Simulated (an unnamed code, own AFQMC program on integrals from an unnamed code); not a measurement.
# CHSi+ (triplet): AFQMC on the coupled-cluster ladder, aug-cc-pVTZ, part 2 of 2

unnamed code, Gaussian basis, and an in-house AFQMC program on its integrals; all values are calculated; aug-cc-pVTZ, frozen cores. Earlier steps stand in the parts before.

### 12 CCSD(T) on ROHF

in.yaml

```yaml
crystal:
  periodic: [false, false, false]
  atoms:
    - {symbol: Si, position_ang: [0.000000, -0.083231, 0.527232]}
    - {symbol: C, position_ang: [0.000000, 0.076222, -1.305753]}
    - {symbol: H, position_ang: [0.000000, 1.410897, 0.868536]}
basis:
  gaussian: {orbitals: aug-cc-pVTZ}
total_charge: 1
magnetization: {spin_polarized: false, initial_magnetization: 2}
correlation: {method: ccsd_t, electrons: outside_noble_gas, hamiltonian_folder: ham}
```

Started as:

```bash
dft run in.yaml --threads 1 --pin off --events-out ev --progress --plain --max-ram 16896MiB --backend cuda --devices 0, --max-vram 18GiB
```

The log of the run, cut to the lines that bear on the results:

```text
Functional definition: HF
  name "HF"
  cite "Fock, Z. Phys. 61, 126 (1930) doi:10.1007/BF01340294"
  parent pbe
[...]
688 factors; integrals over basis functions are off by at most 1.1e-3 eV
[...]
mean field -8895.09868092 eV, -326.8888472095 hartree, gradient 8.4e-7 eV, S^2 2.000000; 12 other end points of the search recorded, 0 dependent functions left out
[...]
determinant -8895.09868092 eV, -326.8888472095 hartree, with singles and doubles -8901.17196956 eV, -327.1120364501 hartree
determinant -8893.66792169 eV, -326.8362677775 hartree, with singles and doubles -8899.47184257 eV, -327.0495579359 hartree
determinant -8893.65179270 eV, -326.8356750481 hartree, with singles and doubles -8899.48899966 eV, -327.0501884473 hartree
determinant -8893.64425466 eV, -326.8353980302 hartree, with singles and doubles -8899.50677989 eV, -327.0508418586 hartree
[...]
determinant -8894.25428666 eV, -326.8578162926 hartree, with singles and doubles -8901.13217648 eV, -327.1105740815 hartree
determinant -8894.25428666 eV, -326.8578162926 hartree, with singles and doubles -8901.03009229 eV, -327.1068225566 hartree
determinant -8895.09868092 eV, -326.8888472095 hartree, with singles and doubles -8901.07617731 eV, -327.1085161500 hartree
unrestricted determinant -8895.86565068 eV, -326.9170328283 hartree, S^2 2.7837
6 core orbitals not correlated: weight in the atoms' cores, before any rotation towards them, 1.000 or more for the frozen orbitals, at most 0.000 for the correlated occupied ones
reference -8895.09868092 eV, -326.8888472095 hartree; 5, 3 occupied and 108, 110 virtual orbitals, 688 factors
second order -4.74645725 eV of doubles, -0.08566020 eV of singles
cycle   1  -5.97749424 eV  change    2.1e-6 eV  update   3.8e-6
perturbative correction -0.38860106 eV, -0.0142808257 hartree
Total energy: -8901.46477623 eV, -327.1227968969 hartree
```

Wall time 8.5 s (1 × NVIDIA H100 80GB HBM3 with 1 thread of AMD EPYC 7R13 (Zen 3), shared host); peak host memory 2 GiB.

From the report: correlation -6.3661 eV; T1 0.078; largest double amplitude 0.16.

This run also writes the integrals to the folder ham.

### 13 Phaseless AFQMC, CISD trial on ROHF

It reads the integrals that the CCSD(T) run on this determinant wrote.

Started as:

```bash
afqmc ham --method phaseless --trial cisd --walkers 200 --populations 10 --least-time 60 --time-step 0.005 --steps-per-block 50 --equilibration-blocks 28 --max-blocks 4000 --target-error 0.00017 --factor-cut 1e-05 --start spin_pure --seed 3975 --release-times 0.24,0.51,0.99,1.62,2.4 --release-step 0.03 --release-every 3 --taylor-order 6
```

The log of the run:

```text
orbitals 113  electrons 5 3  factors 685 of 688
reference energy -326.88884721 Eh
CCSD correlation -0.21966880 Eh in 20 cycles, weight of the determinant in the CISD state 0.7817
energy of the start -327.108518 Eh
 block  time / (1/Eh)  mean weight  energy / Eh
     1     0.250  1.0006  -327.107310
     2     0.500  0.9981  -327.108762
     3     0.750  1.0001  -327.111872
     4     1.000  0.9996  -327.112961
     5     1.250  1.0010  -327.115893
     6     1.500  1.0009  -327.117459
     7     1.750  0.9999  -327.116373
     8     2.000  0.9992  -327.116288
     9     2.250  1.0000  -327.118440
    10     2.500  0.9998  -327.117345
    15     3.750  1.0009  -327.123757
    29     7.250  1.0000  -327.126865
    43    10.750  1.0006  -327.124288
    57    14.250  0.9972  -327.123374
    71    17.750  1.0012  -327.124826
    85    21.250  0.9993  -327.123587
    99    24.750  1.0005  -327.122485
   113    28.250  0.9981  -327.118331
   127    31.750  0.9991  -327.121971
   141    35.250  1.0003  -327.123837
   155    38.750  1.0003  -327.118433
   169    42.250  1.0002  -327.122171
   183    45.750  0.9986  -327.122578
   197    49.250  0.9982  -327.118860
   211    52.750  0.9993  -327.123222
   225    56.250  1.0003  -327.121692
   239    59.750  1.0017  -327.119354
   253    63.250  1.0001  -327.127615
   267    66.750  1.0001  -327.122039
   281    70.250  0.9990  -327.120751
   295    73.750  1.0001  -327.127300
   309    77.250  0.9998  -327.123010
   323    80.750  1.0000  -327.116704
   337    84.250  1.0008  -327.117394
   351    87.750  0.9989  -327.124136
   365    91.250  0.9995  -327.121148
   379    94.750  1.0009  -327.126338
   393    98.250  1.0003  -327.133042
   407   101.750  0.9996  -327.125721
   421   105.250  0.9995  -327.120795
   435   108.750  1.0014  -327.127524
   449   112.250  1.0004  -327.119336
   463   115.750  0.9997  -327.122726
   477   119.250  1.0008  -327.122380
   491   122.750  0.9995  -327.129214
   505   126.250  0.9975  -327.117240
   519   129.750  0.9999  -327.120064
   533   133.250  1.0003  -327.126702
   547   136.750  0.9993  -327.122038
   561   140.250  0.9992  -327.120608
error from the spread of 10 populations
released: time / (1/Eh)  energy / Eh  error  mean overlap
  0.24  -327.123852  0.000229  0.9982
  0.51  -327.124398  0.000287  0.9946
  0.99  -327.124950  0.000182  0.9940
  1.62  -327.124754  0.000316  1.0069
  2.40  -327.126207  0.000581  0.9966
energy -327.123542 +/- 0.000189 Eh
```

Energy -8901.4851 ± 0.0051 eV. Caveats: constraint bias not in the error.

### 14 All levels side by side

On the UHF determinant, counted from CCSD(T) (a yardstick, not exact):

```
                                               level  energy (eV)  from CCSD(T) (kcal/mol)  statistical error (kcal/mol)
                                                  HF   -8895.4588                  +136.93                                       
                                                 MP2   -8899.6356                   +40.61                                       
                                                CCSD   -8901.0046                    +9.04                                       
                                             CCSD(T)   -8901.3967                     0.00                                       
Phaseless AFQMC, CISD trial, step 0.005, 200 walkers   -8901.4462                    -1.14                          0.20
```

On the ROHF determinant, counted from CCSD(T) (a yardstick, not exact):

```
                                               level  energy (eV)  from CCSD(T) (kcal/mol)  statistical error (kcal/mol)
                                                  HF   -8895.0987                  +146.81                                       
                                                 MP2   -8899.9308                   +35.37                                       
                                                CCSD   -8901.0762                    +8.96                                       
                                             CCSD(T)   -8901.4648                     0.00                                       
Phaseless AFQMC, CISD trial, step 0.005, 200 walkers   -8901.4851                    -0.47                          0.12
```

The functionals' totals stand on their own zeros and serve differences with other points: PBE -8910.421 eV; r2SCAN -8914.447 eV; PBE0 -8910.988 eV; B3LYP -8916.342 eV; wB97M-V -8914.747 eV; B2PLYP -8911.456 eV.

### 15 Summary of results

This closing draws on all 2 parts.

| quantity | value |
| --- | --- |
| Phaseless AFQMC, CISD trial on UHF from CCSD(T) | -1.14 ± 0.20 kcal/mol |
| Phaseless AFQMC, CISD trial on ROHF from CCSD(T) | -0.47 ± 0.12 kcal/mol |

On UHF the phaseless walk with the CISD trial lies -1.14 kcal/mol from CCSD(T), 6 times its error bar. On ROHF the phaseless walk with the CISD trial lies -0.47 kcal/mol from CCSD(T), 4 times its error bar. Error bars are statistical and leave out the constraint, the time step and what remains of the start.
